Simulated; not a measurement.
In DFT-PBE with PAW potentials, MoS$_{2}$ in the hexagonal phase (P6_3/mmc; Mo on 2c, S on 4f) relaxes to a = 3.185 Å, c = 14.805 Å. Mo has 6 nearest neighbours from 2.41 Å (trigonal prismatic); S has 3 nearest neighbours from 2.41 Å (trigonal pyramidal). Its formation energy from the elements is -0.89 eV/atom, with no fitted shifts.

It is gapped at this level: 1.45 eV (indirect). The valence maximum lies at Γ and the conduction minimum at K (2 equivalent valleys). The hole mass is 0.95, 1.7, 1.7 mₑ (principal values).

Measured, for comparison: gap (eV) 1.23 [bulk 2H; room temperature; as given in Carlos M. O. Bastos, Rafael Besse, Juarez L. F. Da Silva et al., Physical Review Materials (2019), arXiv:1903.08112] against 1.45 (no spin–orbit coupling); a (Å) 3.160 [room temperature; 300 K; as given in arXiv:1605.07067] against 3.185; c (Å) 12.294 [room temperature; 300 K; as given in arXiv:1605.07067] against 14.805 (so far off that another phase or state, or a fault of the measured value, is possible). The calculation is for a static lattice.

The PBE relaxation kept the symmetry of its start. The run is not spin-polarised. The volume lies over 15 % above that of the usual cell of this phase: another minimum, or an error of the functional. A crystal of weakly bound layers computed without a dispersion correction: the cell and the soft elastic constants depend strongly on that. The references are the lowest solids computed at this level, not always the standard phases. Spin–orbit coupling is left out wherever it is not named.

Potentials: the later of the program's two PAW sets.
